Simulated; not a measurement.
What the choice of functional does to a device estimate

Screening note. Gaps differ from one level of theory to the next, and quantities that depend exponentially on the gap inherit the difference many times over.

AlN is included as a familiar case. T = 300 K, k_BT = 0.02585 eV. HSE06 is the comparison here, not the truth.

Methods, by column: the PBE gap: PBE, on the PBE cell; the HSE06 gap: HSE06, on the PBE cell.

The figures follow from the printed values by these rules: opening = HSE06 − PBE; ratio = HSE06/PBE; n_i ∝ exp(−E_g/2k_BT), so decades = opening/(2k_BT ln 10); edge shift = 1239.8 nm × (1/first gap − 1/last gap).

| crystal | PBE gap (eV) | HSE06 gap (eV) | measured gap (eV) | opening (eV) | ratio | change in n_i (decades) | edge shift (nm) |
|---|---|---|---|---|---|---|---|
| KF (rock salt) | 5.96 | 7.94 | 10.90 | 1.980 | 1.33 | 16.6 | 51.9 |
| NaF (rock salt) | 6.09 | 8.23 | 11.70 | 2.140 | 1.35 | 18.0 | 52.9 |
| CaF2 (fluorite) | 7.14 | 9.20 | 11.80 | 2.060 | 1.29 | 17.3 | 38.9 |
| BaF2 (fluorite) | 6.73 | 8.65 | 10.50 | 1.920 | 1.29 | 16.1 | 40.9 |
| AlN (wurtzite), reference | 4.03 | 5.38 | – | 1.350 | 1.33 | 11.3 | 77.2 |
| KZnF3 (cubic perovskite) | 3.71 | 6.16 | – | 2.450 | 1.66 | 20.6 | 133 |
| CdF2 (fluorite) | 2.92 | 5.00 | 7.80 | 2.080 | 1.71 | 17.5 | 177 |

Runs started from generated or typed cells of the structure named: CaF2; AlN. Spin–orbit coupling is left out unless named; it moves the gap of BaF2, CdF2 by under 0.05 eV.

For CaF2, step by step:

- gap opening: 9.20 − 7.14 = 2.060 eV
- ratio: 9.20/7.14 = 1.29
- change in n_i: 2.060/(2 × 0.02585 × 2.3026) = 17.3 decades
- edge shift: 1239.8/7.14 − 1239.8/9.20 = 38.9 nm

By gap opening (highest first): KZnF3 (2.450 ± 0.099), NaF (2.140 ± 0.099) ≈ CdF2 (2.080 ± 0.099) ≈ CaF2 (2.060 ± 0.099) ≈ KF (1.980 ± 0.099) ≈ BaF2 (1.920 ± 0.099), AlN (1.350 ± 0.099). The ± follows from allowances picked for this note (PBE gap 0.07 eV, HSE06 gap 0.07 eV), carried to first order and added in quadrature; ≈ joins neighbours closer than their two ± added in quadrature.

The usual expectation is that gap opening rises with the PBE gap (non-local exchange lowers localised filled states most, and wide-gap crystals have compact anion p or cation d states at the valence top). These rows show no such trend (rank correlation −0.29 over 7 rows); without KZnF3 it is 0.03.

The PBE gap, computed minus measured: KF −4.94 eV, NaF −5.61 eV, CaF2 −4.66 eV, BaF2 −3.77 eV, CdF2 −4.88 eV. The miss passes 2.5 times the allowance (10 % at least for gaps, and where none is set) for KF, NaF, CaF2, BaF2, CdF2; the cause may lie in the method, in the phase or state computed, or in the measured entry. The HSE06 gap, computed minus measured: KF −2.96 eV, NaF −3.47 eV, CaF2 −2.60 eV, BaF2 −1.85 eV, CdF2 −2.80 eV. The miss passes 2.5 times the allowance (10 % at least for gaps, and where none is set) for KF, NaF, CdF2; the cause may lie in the method, in the phase or state computed, or in the measured entry.

All gaps of a row belong to one cell; the dearer levels use coarser meshes. Where several phases of a formula are at hand, those over 0.1 eV/atom above the lowest were not drawn (by r²SCAN where it compared them, else by the largest value; a layered or molecular lowest phase counts only with a dispersion term); other phases could lie lower still. Crystals of Pb, Bi, Tl or Hg, those whose gap spin–orbit coupling moves by over 0.3 eV, and those of Te, I or Sb with no such test at hand were not drawn. Each row is the phase named, which need not be the stable one under ambient conditions. The rows are a sample and no shortlist: familiar crystals first, some related and some not, whatever their agreement with measurement; tables with many equal figures were not kept. Limits of the draw: first gap over 0.2 eV; no magnets, V to Ni, Ru, Rh, Os or Ir; no unfamiliar magnets, and cubic perovskites only if shown or known to be stable. As a rule kept out of such tables: 4f compounds, open-shell compounds run without a Hubbard term, cells found unstable in the tests at hand, cells close to a higher symmetry, and runs set to a pressure or over 12 % in volume from the crystal's fullest run. A dash marks a value that is not given here.

A measured value of the kinds listed is shown where the reference table holds a checked lead value of that kind for the structure, not marked there as doubtful, approximate or recalled, whatever its agreement with ours; values from the Materials Project, the COD, web pages and sources after 2024 are not used, and direct gaps only where our runs find the gap direct. Measured values: KF gap (temperature not stated), NaF gap (temperature not stated), as given in Koller et al. 2013, arXiv:1304.4470. CaF2 gap (indirect; temperature not stated), as given in Cadelano et al. 2011, arXiv:1107.5962. BaF2 gap (temperature not stated), as given in Aguado et al. 1999, arXiv:cond-mat/9901145. CdF2 gap (indirect W–Γ; temperature not stated), as given in Cappellini et al. 2013, arXiv:1302.2571. Differences from them hold thermal and zero-point effects unless the basis says static lattice.
